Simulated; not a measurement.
# LiTaO₃ (R3c, No. 161)

Level of theory: r²SCAN (plane waves, PAW).

Numerical settings: plane-wave cutoff 560 eV, 8×8×8 k mesh, Fermi–Dirac smearing 0.01 eV, scalar-relativistic PAW data made under PBE.

Cell (relaxed at this level):

```yaml
crystal:
  lattice:
    - [2.56797, 1.48262, 4.59806]
    - [-2.56797, 1.48262, 4.59806]
    - [0.00000, -2.96523, 4.59806]
  atoms:
    - { symbol: Li, position: [0.71735, 0.71735, 0.71735] }
    - { symbol: Li, position: [0.21735, 0.21735, 0.21735] }
    - { symbol: Ta, position: [0.00046, 0.00046, 0.00046] }
    - { symbol: Ta, position: [0.50046, 0.50046, 0.50046] }
    - { symbol: O, position: [0.77495, 0.38418, 0.13486] }
    - { symbol: O, position: [0.13486, 0.77495, 0.38418] }
    - { symbol: O, position: [0.38418, 0.13486, 0.77495] }
    - { symbol: O, position: [0.63486, 0.88418, 0.27495] }
    - { symbol: O, position: [0.88418, 0.27495, 0.63486] }
    - { symbol: O, position: [0.27495, 0.63486, 0.88418] }
```

For LiTaO₃ (R3c, No. 161), the band gap comes out as 4.36 eV. The smallest direct gap on the k points sampled comes out as 4.39 eV.

Measured, for comparison: band gap 3.93 eV (temperature not stated, not corrected to a static lattice, experimental column, as cited; as tabulated in Simsek et al. (2012), arXiv:1204.4024).

Spin–orbit coupling is not included.

Computed values are for the static lattice.

Cost on a shared machine: roughly 60 core-seconds.

The program is a code for electronic structure.
